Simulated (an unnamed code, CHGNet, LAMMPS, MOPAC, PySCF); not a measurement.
# How well does each level of theory give the lattice constant a of rock-salt MgO?

Reference value: 4.189 Å (measured, static lattice: zero-point anharmonic expansion removed; as tabulated in Mejia-Rodriguez and Trickey (2018), arXiv:1807.09216).

```
level (code)                                 value (Å)
-------------------------------------------  ---------
ionic model pedone2006 (rigid ions, LAMMPS)      4.240
AM1 semi-empirical Hartree-Fock (MOPAC)          4.697
CHGNet-r²SCAN                                    4.203
LDA (unnamed code)                                     4.160
PBE (unnamed code)                                     4.254
PBE-D3(BJ) (unnamed code)                                  …
r²SCAN-D4 (unnamed code)                               4.194
r²SCAN+rVV10 (unnamed code)                            4.195
B3LYP (VWN-RPA form) (unnamed code)                    4.223
Hartree–Fock (unnamed code)                                …
MP2 (PySCF)                                          …
CCSD(T) (PySCF)                                      …
```

Q: Fill in the missing entries.

A: 
- PBE-D3(BJ) (unnamed code), value (Å): 4.208
- Hartree–Fock (unnamed code), value (Å): 4.184
- MP2 (PySCF), value (Å): 4.247 ± 0.02
- CCSD(T) (PySCF), value (Å): 4.236 ± 0.02

Errors against the reference: ionic model pedone2006 +1.22 %, AM1 semi-empirical Hartree-Fock (MOPAC) +12.1 %, CHGNet-r²SCAN +0.33 %, LDA -0.69 %, PBE +1.55 %, PBE-D3(BJ) +0.45 %, r²SCAN-D4 +0.12 %, r²SCAN+rVV10 +0.14 %, B3LYP (VWN-RPA form) +0.81 %, Hartree–Fock -0.12 %, MP2 +1.38 %, CCSD(T) +1.12 %.

Once the reference is moved by up to 0.12 % (a margin picked here for doubts on the reference and the settings) and values within 0.10 % count as equal, the nearest can be r²SCAN-D4 (+0.12 %), Hartree–Fock (-0.12 %) or r²SCAN+rVV10 (+0.14 %). Farthest off among them: AM1 semi-empirical Hartree-Fock (MOPAC) (+12.1 %). Within 1 %: CHGNet-r²SCAN, LDA, PBE-D3(BJ), r²SCAN-D4, r²SCAN+rVV10, B3LYP (VWN-RPA form), Hartree–Fock.

A ± on a computed value is a rough bar: the spread of its extrapolation, a floor set from checks against published values, or a statistical error. MP2 and CCSD(T) leave the Mg 2s and 2p shells uncorrelated here; the bars don't cover this, so their misses aren't those of the full methods. AM1 semi-empirical Hartree-Fock (MOPAC): the cell moved over 20 % in volume from its start. AM1 semi-empirical Hartree-Fock (MOPAC): the method was fitted mainly to molecules. AM1 semi-empirical Hartree-Fock (MOPAC): the run uses a supercell at the zone centre in place of a k mesh. Cutoffs and k meshes differ between the levels. The unnamed code's density-functional and Hartree–Fock values are scalar-relativistic unless marked +SOC, with PAW data made under PBE.

Empirical potentials (ionic model pedone2006) are fitted to chosen data: where that held the value shown, agreement is built in, and what lay outside the fit can be far off. Machine-learned potentials (CHGNet-r²SCAN) are trained on DFT data: a solid inside that data is no test of them.

Differences are worked out from the printed values.
